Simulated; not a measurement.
We consider rock-salt NaBr, described by PBE0-D3(BJ) (PAW).

Numerical settings: plane-wave cutoff 460 eV, 8×8×8 k mesh, Fermi–Dirac smearing 0.01 eV, scalar-relativistic PAW data made under PBE.

The direct gap at Γ against volume; x = 100 ln(V/24.695 Å³). One gap is withheld.

| V (Å³/atom) | x | gap (eV) |
|---|---|---|
| 23.678 | -4.21 | 6.472 |
| 24.301 | -1.61 | 6.374 |
| 24.695 | 0.00 | 6.315 |
| 25.547 | 3.39 | 6.197 |
| 26.162 | 5.77 | ? |

Question: Fit a straight line to the rows shown, give the volume deformation potential and predict the withheld gap.

Answer: Means of the 4 rows: x̄ = -0.608, ȳ = 6.3395 eV. Σ(x − x̄)(y − ȳ) = -1.0964 and Σ(x − x̄)² = 30.332, so the slope is -0.0361 eV per unit of x, and dE_g/d ln V = -3.6 eV. At x = 5.77: 6.3395 + (-0.0361) × (5.77 − (-0.608)) = 6.109 eV. The run gives 6.118 eV, 0.009 eV above the line, as the curve bends the same way over all rows.

Measured, for comparison: band gap 7.1 eV (temperature not stated, no zero-point or thermal correction; as tabulated in Aguado et al. (1998), arXiv:cond-mat/9809176).

Spin–orbit coupling is not included.
